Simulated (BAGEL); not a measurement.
# CH2S (methanethial): HF/3-21G (density fitting with cc-pvqz-jkfit)

What is the energy change on altering one bond length of CH2S (methanethial) at HF/3-21G (density fitting with cc-pvqz-jkfit)? 

Program for the calculation: BAGEL 1.2.2.

**Measured values to compare with.**

NIST CCCBDB quotes, for the gas: dipole moment 1.65 D.

The results are compared with them further down.

## (1) The system as given

The species is CH2S (4 atoms), meant as a singlet with charge 0. As SMILES, `C=S`. The shape is that of a PBE0-D4/def2-TZVP optimisation.

Bond lengths: C1–S2 1.599 Å, C1–H3 1.090 Å, C1–H4 1.090 Å. Angles: S2–C1–H3 122.2°, S2–C1–H4 122.2°, H3–C1–H4 115.6°.

## (2) The energy at HF/3-21G (density fitting with cc-pvqz-jkfit)

input.json reads:

```json
{ "bagel": [

{
  "title": "molecule",
  "basis": "3-21g",
  "df_basis": "cc-pvqz-jkfit",
  "angstrom": true,
  "geometry": [
    { "atom": "C", "xyz": [      -0.096100,      -0.033540,      -0.040190 ] },
    { "atom": "S", "xyz": [       1.308390,       0.456540,       0.547110 ] },
    { "atom": "H", "xyz": [      -0.972060,      -0.177290,       0.593080 ] },
    { "atom": "H", "xyz": [      -0.240220,      -0.245710,      -1.100000 ] }
  ]
},

{ "title": "hf", "charge": 0 },

{ "title": "print", "file": "orbitals.molden", "orbitals": true }

]}
```

Run with:

```
BAGEL_NUM_THREADS=1 BAGEL input.json > input.out
```

The log of the run:

```text
* using 1 threads per process

  ===============================================================
  ===============================================================

  *** Geometry ***

  { "atom" : "C", "xyz" : [     -0.181603,     -0.063381,     -0.075948 ] },
  { "atom" : "S", "xyz" : [      2.472499,      0.862736,      1.033888 ] },
  { "atom" : "H", "xyz" : [     -1.836927,     -0.335030,      1.120759 ] },
  { "atom" : "H", "xyz" : [     -0.453950,     -0.464325,     -2.078699 ] },

  Number of auxiliary basis functions:      356

  Since a DF basis is specified, we compute 2- and 3-index integrals:
    o Being stored without compression. Storage requirement is 0.002 GB

  Number of basis functions:       26
  Number of electrons      :       24

    * METHOD: MOLECULE                             0.06

  *** RHF ***

  === Nuclear Repulsion ===
    45.0283018810

      * DIIS with orbital gradients will be used.

  === RHF iteration (3-21g) ===
      0       -434.31023446          0.01547309           0.01
      1       -434.32912674          0.00895307           0.01
      2       -434.33419281          0.00225790           0.01
      3       -434.33465105          0.00023331           0.01
      4       -434.33465972          0.00003700           0.01
      5       -434.33466010          0.00000694           0.01
      6       -434.33466011          0.00000188           0.01
      7       -434.33466011          0.00000048           0.01
      8       -434.33466011          0.00000017           0.01
      9       -434.33466011          0.00000003           0.01
     10       -434.33466011          0.00000001           0.01
    * SCF iteration converged.

    * Permanent dipole moment:
           (    0.795184,     0.277461,     0.332512) a.u.

    * METHOD: HF                                   0.09

    * METHOD: PRINT                                0.00

  ===============================================================
```

Run time: 0.32 s. Hardware: 1 thread of Arm Neoverse V2, shared host.

## (3) The distorted shape, same level

calc.json reads:

```json
{ "bagel": [

{
  "title": "molecule",
  "basis": "3-21g",
  "df_basis": "cc-pvqz-jkfit",
  "angstrom": true,
  "geometry": [
    { "atom": "C", "xyz": [      -0.074478,      -0.001708,       0.118814 ] },
    { "atom": "S", "xyz": [       1.330012,       0.488372,       0.706114 ] },
    { "atom": "H", "xyz": [      -0.950438,      -0.145458,       0.752084 ] },
    { "atom": "H", "xyz": [      -0.240220,      -0.245710,      -1.100000 ] }
  ]
},

{
  "title": "hf"
},

{
  "title": "print",
  "file": "orbitals.molden",
  "orbitals": true
}

]}
```

Run with:

```
BAGEL_NUM_THREADS=1 BAGEL calc.json > calc.out
```

The log of the run:

```text
* using 1 threads per process

  ===============================================================
  ===============================================================

  *** Geometry ***

  { "atom" : "C", "xyz" : [     -0.140743,     -0.003228,      0.224526 ] },
  { "atom" : "S", "xyz" : [      2.513358,      0.922889,      1.334362 ] },
  { "atom" : "H", "xyz" : [     -1.796068,     -0.274876,      1.421233 ] },
  { "atom" : "H", "xyz" : [     -0.453950,     -0.464325,     -2.078699 ] },

  Number of auxiliary basis functions:      356

  Since a DF basis is specified, we compute 2- and 3-index integrals:
    o Being stored without compression. Storage requirement is 0.002 GB

  Number of basis functions:       26
  Number of electrons      :       24

    * METHOD: MOLECULE                             0.06

  *** RHF ***

  === Nuclear Repulsion ===
    44.4339154606

      * DIIS with orbital gradients will be used.

  === RHF iteration (3-21g) ===
      0       -434.29045368          0.01657575           0.01
      1       -434.31059062          0.01104589           0.01
      2       -434.31818407          0.00201881           0.01
      3       -434.31862533          0.00027470           0.01
      4       -434.31863776          0.00005452           0.01
      5       -434.31863865          0.00002028           0.01
      6       -434.31863874          0.00000845           0.01
      7       -434.31863876          0.00000165           0.01
      8       -434.31863876          0.00000028           0.01
      9       -434.31863876          0.00000003           0.01
     10       -434.31863876          0.00000001           0.01
    * SCF iteration converged.

    * Permanent dipole moment:
           (    0.781508,     0.268803,     0.302802) a.u.

    * METHOD: HF                                   0.10

    * METHOD: PRINT                                0.00

  ===============================================================
```

Run time: 0.34 s. Hardware: 1 thread of Arm Neoverse V2, shared host.

## (4) Results

At HF/3-21G (density fitting with cc-pvqz-jkfit):

| quantity | value |
| --- | --- |
| first shape: total energy | -434.33466 Eh |
| first shape: dipole moment | 2.30 D |
| first shape: HOMO energy | -9.60 eV |
| first shape: LUMO energy | 1.43 eV |
| first shape: HOMO–LUMO gap | 11.04 eV |
| distorted shape: total energy | -434.31864 Eh |
| distorted shape: dipole moment | 2.24 D |
| distorted shape: HOMO energy | -9.55 eV |
| distorted shape: LUMO energy | 1.43 eV |
| distorted shape: HOMO–LUMO gap | 10.99 eV |
| energy change with the C1–H4 bond stretched from 1.090 to 1.254 Å | 0.436 eV |

With the C1–H4 bond stretched from 1.090 to 1.254 Å the energy rises by 0.44 eV (42.1 kJ/mol). The first shape isn't relaxed at this level, so the change isn't measured from a minimum. The measured dipole moment is 1.65 D (NIST CCCBDB); the computed value is 0.65 D (39 %) too high.
